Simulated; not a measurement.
Ce2O3:
```xyz
5
Lattice="3.7886 0.0000 0.0000 -1.8943 3.2811 0.0000 0.0000 0.0000 5.9434" Properties=species:S:1:pos:R:3 pbc="T T T"
Ce     1.8943     1.0937     4.4924
Ce     0.0000     2.1874     1.4510
O      1.8943     1.0937     2.1285
O      0.0000     2.1874     3.8149
O      0.0000     0.0000     0.0000
```
The run is spin-polarised; directions of the spins, atom by atom: ↑ ↑ 0 0 0.

Relaxed with PBEsol. Special points in fractions of this cell's reciprocal vectors: Γ (0.000, 0.000, 0.000); M (0.500, 0.000, 0.000); K (0.333, 0.333, 0.000); A (0.000, 0.000, 0.500); L (0.500, 0.000, 0.500); H (0.333, 0.333, 0.500).

### Question
List the band energies nearest the Fermi level at these points for plane-wave PAW PBEsol.

### Answer
In eV from the Fermi level; about four levels below and three above (degenerate sets whole), none deeper than 8.9 eV; points with the same levels are listed once.

```tsv
k	below	above
Γ ↑	-3.73 -0.28 -0.01 -0.01	0.36 0.42 0.42
M ↑	-4.04 -3.92 -0.40 -0.11	0.10 0.23 0.23
K ↑	-4.52 -3.60 -0.24 -0.04	0.02 0.02 0.26 0.26
A ↑	-3.98 -3.98 -0.18 -0.01 -0.01	0.12 0.33 0.33
L ↑	-3.92 -3.58 -0.21 -0.08	0.10 0.17 0.26
H ↑	-3.92 -3.92 -3.75 -0.16	0.03 0.03 0.23 0.23
Γ ↓	-5.41 -4.05 -4.05 -3.70	0.35 0.64 0.64
M ↓	-4.27 -4.18 -4.01 -3.90	0.15 0.49 0.61
K ↓	-4.52 -4.51 -4.51 -3.54	0.23 0.57 0.57 0.57
A ↓	-4.57 -4.53 -3.97 -3.97	0.40 0.64 0.64
L ↓	-4.49 -4.40 -3.88 -3.58	0.37 0.51 0.53
H ↓	-4.17 -3.91 -3.91 -3.70	0.39 0.57 0.57
```

Space group P-3m1 (La2O3 or Ni2Al3 type). The first step of the workflow began from a Materials Project structure, measured or hypothetical; the Crystallography Open Database copy checked does not list it. COD files the formula under space group No. 150. Whether it is the stable phase at ambient conditions was not checked. The cell was relaxed with PBEsol under the symmetry of its start; its stability against distortions is not shown here. The final state is ferromagnetic, chosen from 5 collinear starts compared on coarse meshes (ties went to the first, and starts can fall back to one state), not a proven ground state. Caveat: open 4f shells can settle in a state that is not the lowest. No Hubbard U is applied. The measured gap is 2.40 eV (temperature not stated; as given in Gopalakrishnan Sai Gautam, Emily A. Carter, Physical Review Materials (2018), arXiv:1809.09713), which this level misses. Scalar-relativistic: spin–orbit coupling is off unless named, which matters more the heavier the elements.

Potentials: the later of the program's two PAW sets.
